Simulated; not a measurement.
With LDA in a plane-wave PAW code, SiC in the wurtzite structure (P6_3mc) relaxes to a = 3.056 Å, c = 5.016 Å. Si has 4 nearest neighbours from 1.87 Å (tetrahedral); C has 4 nearest neighbours from 1.87 Å (tetrahedral). Its formation energy from the elements is -0.28 eV/atom, with no fitted shifts.

The Kohn–Sham gap is 2.13 eV (indirect). The valence maximum lies at Γ and the conduction minimum at K (2 equivalent valleys). Electrons at the band edge weigh 0.26, 0.43, 0.43 mₑ (principal values).

An equation-of-state fit gives a bulk modulus of 231 GPa. The relaxed-ion elastic constants in GPa are C11 = 522, C12 = 115, C13 = 59.9, C33 = 564, C44 = 155. The elastic constants imply a Debye temperature near 1150 K. Perturbation theory gives ε∞ = 6.89 (xx = yy), 7.24 (zz). Letting the ions move raises it to ε0 = 10.2 (xx = yy), 11.3 (zz). Born charges are Si +2.76, C -2.76 e. The phonon dispersion is stable (no imaginary branch). Without the LO–TO term the highest mode at Γ lies at 841 cm⁻¹.

Measured, for comparison: gap (eV) 3.33 [temperature not stated; as given in Daiki Deguchi, Kazunori Sato, Hiori Kino et al., Japanese Journal of Applied Physics (2016), arXiv:1512.06930] against 2.13; a (Å) 3.076 [room temperature; as given in Beate Paulus, Fa-Jian Shi, Hermann Stoll, Journal of Physics Condensed Matter (1997), arXiv:cond-mat/9701136] against 3.056; c (Å) 5.048 [room temperature; as given in Beate Paulus, Fa-Jian Shi, Hermann Stoll, Journal of Physics Condensed Matter (1997), arXiv:cond-mat/9701136] against 5.016. The calculation is for a static lattice.

The LDA relaxation kept the symmetry of its start. The references are the lowest solids computed at this level, not always the standard phases.

Potentials: the earlier of the program's two PAW sets. The files were generated under PBE; for other functionals the program regenerates the frozen cores, and for LDA and PBEsol the local potential too.
